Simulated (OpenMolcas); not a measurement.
**SiO (SMILES O=[Si]) at mPW1PW91/def2-SVP**

What is the vertical singlet–triplet gap of SiO at mPW1PW91/def2-SVP? 

The calculation is run with OpenMolcas 26.06.

**What is known from experiment.**

The adiabatic ionisation energy of gaseous SiO is estimated as $11.59 \pm 0.01$ eV from 1+1 REMPI of a laser-ablated plume in a Paul trap, allowing for a lowering of the threshold by the trap field of at most about 17 meV [1]. An earlier photoelectron value, quoted in the same work, is $11.61 \pm 0.01$ eV [1]. The two agree within their uncertainties, though the photoelectron value is reported to disagree with an earlier fit to a Rydberg series [1].

The $A\,^1\Pi \leftarrow X\,^1\Sigma^+$ absorption of SiO in solid neon is a vibrational progression that starts at about 235 nm at 6 K [2] and extends to shorter wavelengths. A very weak progression from laser-vaporised $\mathrm{Mg_2SiO_4}$, also in neon, originates at 234 nm at 6.3 K [3]. In the gas, REMPI places the (5,0) band at 213.977 nm and the (6,0) band at 210.47 nm [1]. These are origins and single vibronic bands, not vertical excitation energies.

The Si–O stretching fundamental in solid neon lies at 1228 $\mathrm{cm^{-1}}$ at 6.3 K [3]; a second study, at 6.5 K, finds 1228.5 $\mathrm{cm^{-1}}$ in one experiment and 1228.0 $\mathrm{cm^{-1}}$ in the others [4]. Anharmonicity puts the harmonic wavenumber of the free molecule roughly 12 $\mathrm{cm^{-1}}$ above its fundamental.

Sources

[1] "IP determination and 1+1 REMPI spectrum of SiO at 210-220 nm with implications for SiO$^{+}$ ion trap loading" (2017, arXiv:1710.08905)
[2] "Formation of silicon oxide grains at low temperature" (2013, arXiv:1312.5517)
[3] "Cold condensation of dust in the ISM" (2015, arXiv:1502.00388)
[4] "Separate silicate and carbonaceous solids formed from mixed atomic and molecular species diffusing in neon ice" (2020, arXiv:2002.10728)

This is context; the session makes no direct comparison.

## Step 1: The structure to begin with

The species is SiO (2 atoms), meant as a singlet with charge 0. SMILES: `O=[Si]`. Geometry: relaxed at PBE0-D4/def2-TZVP.

Bond lengths: O1–Si2 1.509 Å.

## Step 2: The energy at mPW1PW91/def2-SVP

The input, geom.xyz:

```xyz
2

O     -0.640700     0.231500    -0.324000
Si     0.640700    -0.231500     0.324000
```

The input, job.inp:

```
>>> EXPORT MOLCAS_PRINT=2

&GATEWAY
 BasLib=$CurrDir
 Coord=geom.xyz
 Basis=def2-SVP
 Group=NoSym

&SEWARD

&SCF
 KSDFT=HYB_GGA_XC_MPW1PW
 PrOrbitals=0
```

The basis set def2-SVP is read from a file made from the Basis Set Exchange's data (not shown).

Command:

```
$ export MOLCAS_MEM=1860
$ pymolcas job.inp > job.log
```

The program printed:

```text
--- Start Module: gateway ---
[...]
--- Stop Module: gateway /rc=_RC_ALL_IS_WELL_ ---
--- Start Module: seward ---
[...]
      Basis functions           32
--- Stop Module: seward /rc=_RC_ALL_IS_WELL_ ---
--- Start Module: scf ---
[...]
       Convergence after  11 Iterations
[...]
::    Total KS-DFT energy                            -364.5447914411
[...]
      Total spin, S                                     0.0000000000
[...]
      Total electronic charge=   22.000000
      Total            charge=   -0.000000
[...]
      Dipole Moment (debye):
      Origin of the operator (angstrom)=    0.1746   -0.0631    0.0883
                   X=  2.2712E+00               Y= -8.2064E-01               Z=  1.1485E+00           Total=  2.6741E+00
      Quadrupole Moment (debye*angstrom):
[...]
--- Stop Module: scf /rc=_RC_ALL_IS_WELL_ ---
[...]
```

Wall time 2.4 s (1 thread of Arm Neoverse V1, shared host); peak memory 0.37 GiB.

## Step 3: The triplet at the same level

geom.xyz is that of step 2.

The input, job.input:

```
* OSi Kohn-Sham DFT
&GATEWAY
BasLib
$CurrDir
Coord
geom.xyz
Basis
def2-SVP
Group
NoSym
&SEWARD
&SCF
UHF
Spin
3
KSDFT
HYB_GGA_XC_MPW1PW
PrOrbitals
0
```

The basis set def2-SVP is read from a file made from the Basis Set Exchange's data (not shown).

Command:

```
$ export MOLCAS_MEM=1860
$ pymolcas job.input > job.log
```

The program printed:

```text
--- Start Module: gateway ---
[...]
--- Stop Module: gateway /rc=_RC_ALL_IS_WELL_ ---
--- Start Module: seward ---
[...]
      Basis functions           32
--- Stop Module: seward /rc=_RC_ALL_IS_WELL_ ---
--- Start Module: scf ---
[...]
       Convergence after  23 Iterations
[...]
::    Total KS-DFT energy                            -364.3931203461
[...]
      Total spin, S                                     1.0024056465
[...]
      Total electronic charge=   22.000000
      Total            charge=   -0.000000
[...]
      Dipole Moment (debye):
      Origin of the operator (angstrom)=    0.1746   -0.0631    0.0883
                   X=  2.3413E+00               Y= -8.4597E-01               Z=  1.1840E+00           Total=  2.7567E+00
      Quadrupole Moment (debye*angstrom):
[...]
--- Stop Module: scf /rc=_RC_ALL_IS_WELL_ ---
[...]
```

Wall time 3.9 s (1 thread of Arm Neoverse V1, shared host); peak memory 0.37 GiB.

## Step 4: Outcome

At mPW1PW91/def2-SVP:

| quantity | value |
| --- | --- |
| singlet: total energy | -364.54479 Eh |
| singlet: dipole moment | 2.67 D |
| singlet: HOMO energy | -8.72 eV |
| singlet: LUMO energy | -1.69 eV |
| singlet: HOMO–LUMO gap | 7.02 eV |
| triplet: total energy | -364.39312 Eh |
| triplet: dipole moment | 2.76 D |
| triplet: HOMO energy (highest over α and β) | -4.62 eV |
| triplet: ⟨S²⟩ | 2.007 |
| vertical energy of the triplet above the singlet | 4.127 eV |

In words: At this shape the triplet lies 4.13 eV (398 kJ/mol) above the singlet.
